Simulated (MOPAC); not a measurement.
Job for MOPAC: AM1 on CH4 (SMILES C).

```
AM1 1SCF PRECISE CHARGE=0 THREADS=1
CH4

C      0.08600622 1     0.02345544 1    -0.02055014 1
H      1.15752366 1    -0.17339939 1     0.00099563 1
H     -0.19272529 1     0.62391864 1     0.84378367 1
H     -0.16274502 1     0.56100141 1    -0.93448626 1
H     -0.45702659 1    -0.92108159 1     0.00033043 1
```

Output:

```
*******************************************************************************
 **                                                                           **
 **                              MOPAC v23.2.5                                **
 **                                                                           **
 *******************************************************************************
 ** MOPAC's Digital Object Identifier: https://doi.org/10.5281/zenodo.6511958 **
 **                                                                           **
 ** Please cite the open-source release paper for use of this MOPAC version:  **
 ** J. E. Moussa and J. J. P. Stewart (2026)                                  **
 ** MOPAC: An open-source semiempirical molecular orbital program             **
 ** J. Open Source Softw., 11(119), 8025, https://doi.org/10.21105/joss.08025 **
 *******************************************************************************

                              AM1 CALCULATION RESULTS

 *******************************************************************************
 *  AM1        - The AM1 Hamiltonian to be used
 *
 *
 *
 *                 CHARGE ON SYSTEM = 0
 *
 *
 *
 *  PRECISE    - TIGHTER CRITERIA TO BE USED
 *  1SCF       - DO 1 SCF AND THEN STOP
 *  THREADS=1  - MULTI-THREADING NOT USED
 *  T=         - A TIME OF 172800.0 SECONDS REQUESTED
 *  DUMP=N     - RESTART FILE WRITTEN EVERY 7200.0 SECONDS REQUESTED
 *******************************************************************************
AM1 1SCF PRECISE CHARGE=0 THREADS=1
 CH4

   ATOM   CHEMICAL          X               Y               Z
  NUMBER   SYMBOL      (ANGSTROMS)     (ANGSTROMS)     (ANGSTROMS)

     1       C          0.08600622  *   0.02345544  *  -0.02055014  *
     2       H          1.15752366  *  -0.17339939  *   0.00099563  *
     3       H         -0.19272529  *   0.62391864  *   0.84378367  *
     4       H         -0.16274502  *   0.56100141  *  -0.93448626  *
     5       H         -0.45702659  *  -0.92108159  *   0.00033043  *



          CARTESIAN COORDINATES

    NO.       ATOM           X           Y           Z

     1         C          0.0860      0.0235     -0.0206
     2         H          1.1575     -0.1734      0.0010
     3         H         -0.1927      0.6239      0.8438
     4         H         -0.1627      0.5610     -0.9345
     5         H         -0.4570     -0.9211      0.0003

  H: (AM1): M.J.S. DEWAR ET AL, J. AM. CHEM. SOC. 107 3902-3909 (1985)
  C: (AM1): M.J.S. DEWAR ET AL, J. AM. CHEM. SOC. 107 3902-3909 (1985)

           Empirical Formula: C H4  =     5 atoms



      MOLECULAR POINT GROUP   :   C1


      RHF CALCULATION, NO. OF DOUBLY OCCUPIED LEVELS = 4


 -------------------------------------------------------------------------------
 AM1 1SCF PRECISE CHARGE=0 THREADS=1
 CH4



     1SCF WAS SPECIFIED, SO BFGS WAS NOT USED
     SCF FIELD WAS ACHIEVED


                              AM1 CALCULATION
                                                       MOPAC v23.2.5 Linux




          FINAL HEAT OF FORMATION =         -7.87630 KCAL/MOL =     -32.95444 KJ/MOL


          COSMO AREA              =         54.81 SQUARE ANGSTROMS
          COSMO VOLUME            =         37.07 CUBIC ANGSTROMS

          IONIZATION POTENTIAL    =         13.414492 EV
          HOMO LUMO ENERGIES (EV) =        -13.414  4.741
          NO. OF FILLED LEVELS    =          4
          MOLECULAR WEIGHT        =         16.0426         POINT GROUP:  C1

          MOLECULAR DIMENSIONS (Angstroms)

            Atom       Atom       Distance
            H     3    H     2     1.78022
            H     5    H     4     1.77681
            H     5    H     2     1.25823


          SCF CALCULATIONS        =          1





   ATOM   CHEMICAL          X               Y               Z
  NUMBER   SYMBOL      (ANGSTROMS)     (ANGSTROMS)     (ANGSTROMS)

     1       C          0.08600622  *   0.02345544  *  -0.02055014  *
     2       H          1.15752366  *  -0.17339939  *   0.00099563  *
     3       H         -0.19272529  *   0.62391864  *   0.84378367  *
     4       H         -0.16274502  *   0.56100141  *  -0.93448626  *
     5       H         -0.45702659  *  -0.92108159  *   0.00033043  *

                             CARTESIAN COORDINATES

   1    C        0.086006220     0.023455440    -0.020550140
   2    H        1.157523660    -0.173399390     0.000995630
   3    H       -0.192725290     0.623918640     0.843783670
   4    H       -0.162745020     0.561001410    -0.934486260
   5    H       -0.457026590    -0.921081590     0.000330430


           Empirical Formula: C H4  =     5 atoms



      MOLECULAR POINT GROUP   :   C1


                  EIGENVALUES
 -29.32213 -13.43655 -13.42203 -13.41449   4.74114   4.74449   4.75527   5.37483


              NET ATOMIC CHARGES AND DIPOLE CONTRIBUTIONS

  ATOM NO.   TYPE          CHARGE      No. of ELECS.   s-Pop       p-Pop
    1          C          -0.262055        4.2621     1.21735     3.04470
    2          H           0.065454        0.9345     0.93455
    3          H           0.065994        0.9340     0.93401
    4          H           0.065207        0.9348     0.93479
    5          H           0.065401        0.9346     0.93460
 DIPOLE           X         Y         Z       TOTAL
 POINT-CHG.     0.000     0.000     0.001     0.001
 HYBRID         0.000    -0.001    -0.002     0.003
 SUM            0.000    -0.001    -0.001     0.001


          ATOMIC ORBITAL ELECTRON POPULATIONS

     Atom    s        px        py        pz
    1  C   1.21735   1.01489   1.01505   1.01476
    2  H   0.93455
    3  H   0.93401
    4  H   0.93479
    5  H   0.93460

 **********************
 *                    *
 * JOB ENDED NORMALLY *
 *                    *
 **********************




 == MOPAC DONE ==
```

The run finished.

Cost: roughly 0.020 core-seconds.
